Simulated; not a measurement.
# Ladder of methods for the band gap of rock-salt LiI

Reference value: 6.4 eV (measured, temperature not stated, no zero-point or thermal correction, our sources range from 6.10 to 6.40; as tabulated in Aguado et al. (1998), arXiv:cond-mat/9809176).

```json
[
 {"level (code)": "LDA+SOC", "value (eV)": "3.68 (direct)"},
 {"level (code)": "PBE+SOC", "value (eV)": "3.92 (direct)"},
 {"level (code)": "PBEsol+SOC", "value (eV)": "?"},
 {"level (code)": "r²SCAN+SOC", "value (eV)": "?"},
 {"level (code)": "HSE06+SOC", "value (eV)": "4.91 (direct)"},
 {"level (code)": "G0W0@PBE+SOC", "value (eV)": "5.64"}
]
```

Problem. What belongs in the gaps?

Solution. 
- PBEsol+SOC, value (eV): 3.77 (direct)
- r²SCAN+SOC, value (eV): 4.66 (indirect)

Differences against the reference: LDA+SOC -2.72 eV, PBE+SOC -2.48 eV, PBEsol+SOC -2.63 eV, r²SCAN+SOC -1.74 eV, HSE06+SOC -1.49 eV, G0W0@PBE+SOC -0.76 eV.

Of the ranked levels G0W0@PBE+SOC (-0.76 eV) comes nearest. Among them LDA+SOC (-2.72 eV) misses by most. All 6 levels lie below the reference.

Density-functional gaps are differences of (generalised) Kohn–Sham levels of a static lattice; semilocal ones lie below quasiparticle gaps as a rule. Measured gaps hold zero-point and thermal shifts unless a correction is named.  G0W0@PBE+SOC: spin–orbit coupling enters as the shift of the gap found with a semilocal functional. Values are at the measured cell. Cutoffs and k meshes differ between the levels. The program's density-functional and Hartree–Fock values are scalar-relativistic unless marked +SOC, with PAW data made under PBE.

Differences are worked out from the printed values.
